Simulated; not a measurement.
ZnCu (CsCl type, space group No. 221), the unnamed program at the r²SCAN level (PAW), all energies at zero smearing, with the estimated change up to a 700 eV cutoff added, with one set of potentials and settings (totals compare only within such a set). Cell of 2 atoms (1 Zn, 1 Cu): -9957.131 eV.

| element | reference phase | E (eV/atom) |
|---|---|---|
| Zn | P6_3/mmc, 2 atoms in the cell | -3325.6729 |
| Cu | Fm-3m, 1 atoms in the cell | -6631.2396 |

Formation energy per atom, worked out: (-9957.131 − 1×(-3325.6729) − 1×(-6631.2396))/2 = -0.109 eV/atom (-11 kJ per mol of atoms), at 0 K, without zero-point energy or fitted corrections.

Measured, for comparison: ΔH_f (eV/atom) -0.12 [temperature not stated; as given in Niraj K. Nepal, Santosh Adhikari, Bimal Neupane et al., Physical review. B. (2020), arXiv:2007.11150] against -0.11. The calculation is for a static lattice.

Space group Pm-3m (CsCl type). The cell was relaxed with r²SCAN under the symmetry of its start. The run is not spin-polarised. The references are the lowest solids computed at this level, not always the standard phases.

Potentials: the later of the program's two PAW sets.
